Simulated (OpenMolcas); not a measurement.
# C3H6O (propylene oxide): HF/def2-TZVPP (RICD fitting)

What is the vertical singlet–triplet gap of C3H6O (propylene oxide) at HF/def2-TZVPP (RICD fitting)? 

The calculation is run with OpenMolcas 26.06.

**Experimental background.**

NIST CCCBDB quotes, for the gas: dipole moment 2.01 D.

The runs below are set against these values where they give the same quantity.

### 1 The molecule

The species is C3H6O (10 atoms), meant as a singlet with charge 0. SMILES: `CC1CO1`. The coordinates come from a PBE0-D4/def2-TZVP relaxation.

Bond lengths: C1–C2 1.495 Å, C2–C3 1.459 Å, C2–O4 1.420 Å, C3–O4 1.418 Å, C1–H5 1.091 Å, C1–H6 1.093 Å, C1–H7 1.093 Å, C2–H8 1.090 Å, C3–H9 1.088 Å, C3–H10 1.087 Å. Some angles: C1–C2–C3 122.2°, C1–C2–O4 116.7°, C3–C2–O4 59.0°, C2–C3–O4 59.1°, C2–O4–C3 61.9°, C1–C2–H8 115.7°, C3–C2–H8 117.1°, O4–C2–H8 113.3°, C2–C1–H5 110.5°, C2–C1–H6 110.6°.

### 2 The energy at HF/def2-TZVPP (RICD fitting)

job.inp

```
* C3H6O Hartree-Fock
>>> EXPORT MOLCAS_PRINT=2

&gateway
  baslib=$CurrDir
  coord
  10
  angstrom
  C        0.210800       0.403200      -1.162600
  C        0.448800      -0.233800       0.169000
  C       -0.546800      -0.202400       1.234900
  O       -0.330600      -1.380700       0.475800
  H       -0.858600       0.462700      -1.372600
  H        0.629100       1.412900      -1.185300
  H        0.685000      -0.176600      -1.958300
  H        1.492600      -0.328400       0.468200
  H       -1.496300       0.297800       1.056000
  H       -0.234000      -0.254600       2.274900
  basis=def2-TZVPP
  group=NoSym
  ricd

&seward

&scf
  prorbitals=1 1
```

The basis set def2-TZVPP is read from a file made from the Basis Set Exchange's data (not shown).

Command:

```sh
export MOLCAS_MEM=1860
pymolcas job.inp > job.log
```

Output, cut to the lines that bear on the results:

```text
--- Start Module: gateway ---
[...]
--- Stop Module: gateway /rc=_RC_ALL_IS_WELL_ ---
--- Start Module: seward ---
[...]
      Basis functions          208
--- Stop Module: seward /rc=_RC_ALL_IS_WELL_ ---
[...]
--- Start Module: scf ---
[...]
       Convergence after  11 Iterations
[...]
::    Total SCF energy                               -191.9887410898
[...]
      Total spin, S                                     0.0000000000
[...]
      Total electronic charge=   32.000000
      Total            charge=   -0.000000
[...]
      Dipole Moment (debye):
      Origin of the operator (angstrom)=   -0.0640   -0.3628    0.1686
                   X=  5.4328E-01               Y=  2.1291E+00               Z=  1.7429E-01           Total=  2.2043E+00
      Quadrupole Moment (debye*angstrom):
[...]
--- Stop Module: scf /rc=_RC_ALL_IS_WELL_ ---
[...]
```

Wall time 23 s (1 thread of Arm Neoverse V1, shared host); peak memory 0.23 GiB.

### 3 The triplet

job.input

```
&GATEWAY
 BasLib=$CurrDir
 Coord
 10
 angstrom
 C        0.210800       0.403200      -1.162600
 C        0.448800      -0.233800       0.169000
 C       -0.546800      -0.202400       1.234900
 O       -0.330600      -1.380700       0.475800
 H       -0.858600       0.462700      -1.372600
 H        0.629100       1.412900      -1.185300
 H        0.685000      -0.176600      -1.958300
 H        1.492600      -0.328400       0.468200
 H       -1.496300       0.297800       1.056000
 H       -0.234000      -0.254600       2.274900
 Basis=def2-TZVPP
 Group=NoSym
 RICD

&SEWARD

&SCF
 UHF
 Spin=3
 PrOrbitals=1 1
```

The basis set def2-TZVPP is read from a file made from the Basis Set Exchange's data (not shown).

Command:

```sh
export MOLCAS_MEM=1860
pymolcas job.input > job.log
```

Output, cut to the lines that bear on the results:

```text
--- Start Module: gateway ---
[...]
--- Stop Module: gateway /rc=_RC_ALL_IS_WELL_ ---
--- Start Module: seward ---
[...]
      Basis functions          208
--- Stop Module: seward /rc=_RC_ALL_IS_WELL_ ---
[...]
--- Start Module: scf ---
[...]
       Convergence after  24 Iterations
[...]
::    Total SCF energy                               -191.7164377559
[...]
      Total spin, S                                     1.0064474785
[...]
      Total electronic charge=   32.000000
      Total            charge=   -0.000000
[...]
      Dipole Moment (debye):
      Origin of the operator (angstrom)=   -0.0640   -0.3628    0.1686
                   X=  1.6932E+00               Y= -1.8654E-01               Z= -2.2284E+00           Total=  2.8049E+00
      Quadrupole Moment (debye*angstrom):
[...]
--- Stop Module: scf /rc=_RC_ALL_IS_WELL_ ---
[...]
```

It took 79 s on 1 thread of Arm Neoverse V1, shared host; peak memory 0.24 GiB.

### 4 Outcome

Level: HF/def2-TZVPP (RICD fitting).

| quantity | value |
| --- | --- |
| singlet: total energy | -191.98874 Eh |
| singlet: dipole moment | 2.20 D |
| singlet: HOMO energy | -11.77 eV |
| singlet: LUMO energy | 4.06 eV |
| singlet: HOMO–LUMO gap | 15.83 eV |
| triplet: total energy | -191.71644 Eh |
| triplet: dipole moment | 2.80 D |
| triplet: HOMO energy (highest over α and β) | -2.41 eV |
| triplet: LUMO energy (lowest over α and β) | 0.89 eV |
| triplet: ⟨S²⟩ | 2.019 |
| vertical energy of the triplet above the singlet | 7.410 eV |

What this shows: At this shape the triplet lies 7.41 eV (171 kcal/mol) above the singlet. At HF/def2-TZVPP: Experiment gives 2.01 D for the dipole moment (NIST CCCBDB), so the computed value is 0.19 D (10 %) too high.
